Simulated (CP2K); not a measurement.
# C5H6 (cyclopentadiene): B3LYP/6-31G(d) (spherical functions)

Aim: the energy change on altering one bond length of C5H6 (cyclopentadiene) at B3LYP/6-31G* (spherical functions), from 2 runs. 

Program for the calculation: CP2K 2026.2.

**Experimental background.**

NIST CCCBDB quotes, for the gas: dipole moment 0.42 D.

The runs below are set against these values where they give the same quantity.

## (1) The molecule

C5H6: 11 atoms, total charge 0, spin state singlet. SMILES: `C1=CCC=C1`. Geometry: relaxed at PBE0-D4/def2-TZVP.

Bond lengths: C1–C2 1.342 Å, C2–C3 1.493 Å, C3–C4 1.493 Å, C1–C5 1.460 Å, C4–C5 1.342 Å, C1–H6 1.082 Å, C2–H7 1.081 Å, C3–H8 1.098 Å, C3–H9 1.098 Å, C4–H10 1.081 Å, C5–H11 1.082 Å. Some angles: C1–C2–C3 109.1°, C2–C1–C5 109.2°, C2–C3–C4 103.4°, C3–C4–C5 109.1°, C1–C5–C4 109.2°, C1–C2–H7 126.8°, C3–C2–H7 124.1°, C2–C1–H6 126.1°, C5–C1–H6 124.7°, C2–C3–H8 112.0°.

## (2) The energy at B3LYP/6-31G(d) (spherical functions)

molecule.xyz

```xyz
11

C     -1.190900     0.435600    -0.253200
C     -0.728000     0.015400     0.934400
C      0.696000    -0.404800     0.781800
C      0.975900    -0.162000    -0.664000
C     -0.129400     0.325400    -1.248800
H     -2.189500     0.800700    -0.455900
H     -1.275300    -0.023600     1.866100
H      0.845500    -1.456900     1.058000
H      1.366100     0.173100     1.432000
H      1.927600    -0.357200    -1.138600
H     -0.232600     0.597500    -2.291400
```

molecule.inp

```
&FORCE_EVAL
 METHOD Quickstep
 &DFT
  BASIS_SET_FILE_NAME ./6_31gs.basis
  POTENTIAL_FILE_NAME POTENTIAL
  CHARGE 0
  MULTIPLICITY 1
  &QS
   METHOD GAPW
   EPS_DEFAULT 1.0E-10
  &END QS
  &MGRID
   CUTOFF 280
   REL_CUTOFF 50
   NGRIDS 4
  &END MGRID
  &POISSON
   PERIODIC NONE
   POISSON_SOLVER MULTIPOLE
  &END POISSON
  &SCF
   SCF_GUESS ATOMIC
   EPS_SCF 1.0E-07
   MAX_SCF 150
   ADDED_MOS 5
   &DIAGONALIZATION
    ALGORITHM STANDARD
   &END DIAGONALIZATION
   &MIXING
    METHOD DIRECT_P_MIXING
    ALPHA 0.4
   &END MIXING
  &END SCF
  &XC
   &XC_FUNCTIONAL
    &HYB_GGA_XC_B3LYP
    &END HYB_GGA_XC_B3LYP
   &END XC_FUNCTIONAL
   &HF
    FRACTION 0.2
    &SCREENING
     EPS_SCHWARZ 1.0E-10
     SCREEN_ON_INITIAL_P F
    &END SCREENING
    &INTERACTION_POTENTIAL
     POTENTIAL_TYPE COULOMB
    &END INTERACTION_POTENTIAL
    &MEMORY
     MAX_MEMORY 1050
    &END MEMORY
   &END HF
  &END XC
  &PRINT
   &MOMENTS
    PERIODIC F
    REFERENCE COM
    MAX_MOMENT 1
   &END MOMENTS
   &MO ON
    ENERGIES T
    OCCUPATION_NUMBERS T
    NDIGITS 6
    &EACH
     QS_SCF 0
    &END EACH
    ADD_LAST NUMERIC
   &END MO
   &LOWDIN ON
   &END LOWDIN
   &HIRSHFELD OFF
   &END HIRSHFELD
   &MO_MOLDEN ON
    NDIGITS 8
   &END MO_MOLDEN
  &END PRINT
 &END DFT
 &SUBSYS
  &CELL
   ABC [angstrom] 11.1 9.3 11.2
   PERIODIC NONE
  &END CELL
  &TOPOLOGY
   COORD_FILE_NAME molecule.xyz
   COORD_FILE_FORMAT XYZ
   &CENTER_COORDINATES
   &END CENTER_COORDINATES
  &END TOPOLOGY
  &KIND C
   BASIS_SET 6-31Gs
   POTENTIAL ALL
   LEBEDEV_GRID 194
   RADIAL_GRID 100
  &END KIND
  &KIND H
   BASIS_SET 6-31Gs
   POTENTIAL ALL
   LEBEDEV_GRID 194
   RADIAL_GRID 100
  &END KIND
 &END SUBSYS
&END FORCE_EVAL

&GLOBAL
 PROJECT molecule
 RUN_TYPE ENERGY
 PRINT_LEVEL MEDIUM
&END GLOBAL
```

Started as:

```console
$ OMP_NUM_THREADS=1 cp2k.psmp molecule.inp > molecule.out
```

The log of the run:

```text
CP2K| version string:                                       CP2K version 2026.2
[...]
 GLOBAL| Method name                                                        CP2K
[...]
 GLOBAL| Run type                                                         ENERGY
[...]
 DFT| Spin restricted Kohn-Sham (RKS) calculation                            RKS
 DFT| Multiplicity                                                             1
[...]
 DFT| Charge                                                                   0
[...]
 FUNCTIONAL| HYB_GGA_XC_B3LYP:
[...]
 QS| Method:                                                                GAPW
[...]
 QS| Density cutoff [a.u.]:                                                140.0
[...]
 QS| Relative density cutoff [a.u.]:                                        25.0
[...]
                             - Atoms:                                         11
[...]
                             - Spherical basis functions:                     82
[...]
 Number of electrons:                                                         36
[...]
     1 P_Mix/Diag. 0.40E+00    3.9     0.49735828      -195.2867105650 -1.95E+02
[...]
    14 DIIS/Diag.  0.49E-07    1.6     0.00000003      -194.0955897792 -2.84E-14
  *** SCF run converged in    14 steps ***
[...]
  Overlap energy of the core charge distribution:               0.00001408396343
  Self energy of the core charge distribution:               -154.02657684847242
  Core Hamiltonian energy:                                    -33.42709350199472
  Hartree energy:                                              62.58856096486611
  Exchange-correlation energy:                                 -9.54289407648272
  Hartree-Fock Exchange energy:                                -5.61608157556051
[...]
                     Mulliken Population Analysis
 #  Atom  Element  Kind  Atomic population                           Net charge
       1     C        1          6.112094                             -0.112094
       2     C        1          6.130857                             -0.130857
       3     C        1          6.346297                             -0.346297
       4     C        1          6.130789                             -0.130789
       5     C        1          6.112073                             -0.112073
       6     H        2          0.877580                              0.122420
       7     H        2          0.873874                              0.126126
       8     H        2          0.831884                              0.168116
       9     H        2          0.833134                              0.166866
      10     H        2          0.873741                              0.126259
      11     H        2          0.877677                              0.122323
 # Total charge                             36.000000                 -0.000000
[...]
  Dipole moment [Debye]
    X=  0.2821808E+00 Y= -0.1680637E+00 Z=  0.3179655E+00  Total=      0.4571362
 ENERGY| Total FORCE_EVAL ( QS ) energy [hartree]           -194.095589779182859
[...]
```

Wall time 26 s (1 thread of Arm Neoverse V1, shared host); peak memory 0.69 GiB.

## (3) The distorted shape

molecule.xyz

```xyz
11

C     -1.175422     0.394790    -0.096830
C     -0.712522    -0.025410     1.090770
C      0.711478    -0.445610     0.938170
C      0.991378    -0.202810    -0.507630
C     -0.113922     0.284590    -1.092430
H     -2.174022     0.759890    -0.299530
H     -1.259822    -0.064410     2.022470
H      0.860978    -1.497710     1.214370
H      1.381578     0.132290     1.588370
H      1.943078    -0.398010    -0.982230
H     -0.232600     0.597500    -2.291400
```

mol.inp

```
&FORCE_EVAL
   METHOD Quickstep
   &DFT
      BASIS_SET_FILE_NAME ./6_31gs.basis
      POTENTIAL_FILE_NAME POTENTIAL
      CHARGE 0
      MULTIPLICITY 1
      &QS
         METHOD GAPW
         EPS_DEFAULT 1.0E-10
      &END QS
      &MGRID
         CUTOFF 280
         REL_CUTOFF 50
         NGRIDS 4
      &END MGRID
      &POISSON
         PERIODIC NONE
         POISSON_SOLVER MULTIPOLE
      &END POISSON
      &SCF
         SCF_GUESS ATOMIC
         EPS_SCF 1.0E-06
         MAX_SCF 50
         &OT ON
            MINIMIZER DIIS
            PRECONDITIONER FULL_ALL
         &END OT
         &OUTER_SCF
            EPS_SCF 1.0E-06
            MAX_SCF 8
         &END OUTER_SCF
      &END SCF
      &XC
         &XC_FUNCTIONAL
            &HYB_GGA_XC_B3LYP
            &END HYB_GGA_XC_B3LYP
         &END XC_FUNCTIONAL
         &HF
            FRACTION 0.2
            &SCREENING
               EPS_SCHWARZ 1.0E-10
               SCREEN_ON_INITIAL_P F
            &END SCREENING
            &INTERACTION_POTENTIAL
               POTENTIAL_TYPE COULOMB
            &END INTERACTION_POTENTIAL
            &MEMORY
               MAX_MEMORY 1050
            &END MEMORY
         &END HF
      &END XC
      &PRINT
         &MOMENTS
            PERIODIC F
            REFERENCE COM
            MAX_MOMENT 1
         &END MOMENTS
         &MO_CUBES
            NLUMO 3
            NHOMO -1
            WRITE_CUBE F
         &END MO_CUBES
         &LOWDIN ON
         &END LOWDIN
         &HIRSHFELD OFF
         &END HIRSHFELD
      &END PRINT
   &END DFT
   &SUBSYS
      &CELL
         ABC [angstrom] 11.1 9.3 11.3
         PERIODIC NONE
      &END CELL
      &TOPOLOGY
         COORD_FILE_NAME molecule.xyz
         COORD_FILE_FORMAT XYZ
         &CENTER_COORDINATES
         &END CENTER_COORDINATES
      &END TOPOLOGY
      &KIND C
         BASIS_SET 6-31Gs
         POTENTIAL ALL
         LEBEDEV_GRID 194
         RADIAL_GRID 100
      &END KIND
      &KIND H
         BASIS_SET 6-31Gs
         POTENTIAL ALL
         LEBEDEV_GRID 194
         RADIAL_GRID 100
      &END KIND
   &END SUBSYS
&END FORCE_EVAL
&GLOBAL
   PROJECT_NAME mol
   RUN_TYPE ENERGY
   PRINT_LEVEL MEDIUM
&END GLOBAL
```

Started as:

```console
$ OMP_NUM_THREADS=1 cp2k.psmp mol.inp > mol.out
```

The log of the run, cut to the lines that bear on the results:

```text
CP2K| version string:                                       CP2K version 2026.2
[...]
 GLOBAL| Method name                                                        CP2K
[...]
 GLOBAL| Run type                                                         ENERGY
[...]
 DFT| Spin restricted Kohn-Sham (RKS) calculation                            RKS
 DFT| Multiplicity                                                             1
[...]
 DFT| Charge                                                                   0
[...]
 FUNCTIONAL| HYB_GGA_XC_B3LYP:
[...]
 QS| Method:                                                                GAPW
[...]
 QS| Density cutoff [a.u.]:                                                140.0
[...]
 QS| Relative density cutoff [a.u.]:                                        25.0
[...]
                             - Atoms:                                         11
[...]
                             - Spherical basis functions:                     82
[...]
 Number of electrons:                                                         36
[...]
     1 OT DIIS     0.15E+00    3.8     0.22888016      -185.2426616641 -1.85E+02
[...]
    27 OT DIIS     0.15E+00    1.6     0.00000067      -194.0833055451 -7.00E-10
  *** SCF run converged in    27 steps ***
[...]
  Overlap energy of the core charge distribution:               0.00001303040749
  Self energy of the core charge distribution:               -154.02657684847242
  Core Hamiltonian energy:                                    -33.56672173369139
  Hartree energy:                                              62.70408826785965
  Exchange-correlation energy:                                 -9.50337655856885
  Hartree-Fock Exchange energy:                                -5.60440176515340
[...]
                     Mulliken Population Analysis
 #  Atom  Element  Kind  Atomic population                           Net charge
       1     C        1          6.114081                             -0.114081
       2     C        1          6.130242                             -0.130242
       3     C        1          6.345752                             -0.345752
       4     C        1          6.134348                             -0.134348
[...]
  Dipole moment [Debye]
    X=  0.2889327E+00 Y= -0.1994573E+00 Z=  0.4441894E+00  Total=      0.5661886
[...]
 HOMO - LUMO gap [eV] :    5.541861
 ENERGY| Total FORCE_EVAL ( QS ) energy [hartree]           -194.083305545086347
[...]
```

Run time: 49 s. Hardware: 1 thread of Arm Neoverse V1, shared host; peak memory 0.69 GiB.

## (4) Outcome

At B3LYP/6-31G* (spherical functions):

```
                                                          quantity          value
                                         first shape: total energy  -194.09559 Eh
                                        first shape: dipole moment         0.46 D
                                          first shape: HOMO energy       -5.75 eV
                                          first shape: LUMO energy       -0.22 eV
                                        first shape: HOMO–LUMO gap        5.53 eV
                                     distorted shape: total energy  -194.08331 Eh
                                    distorted shape: dipole moment         0.57 D
                                      distorted shape: HOMO energy       -5.79 eV
                                      distorted shape: LUMO energy       -0.25 eV
                                    distorted shape: HOMO–LUMO gap        5.54 eV
energy change with the C5–H11 bond stretched from 1.082 to 1.245 Å       0.334 eV
```

What this shows: With the C5–H11 bond stretched from 1.082 to 1.245 Å the energy rises by 0.33 eV (7.7 kcal/mol). The first shape isn't relaxed at this level, so the change isn't measured from a minimum. The measured dipole moment is 0.42 D (NIST CCCBDB); the computed value is 0.04 D (9 %) too high.
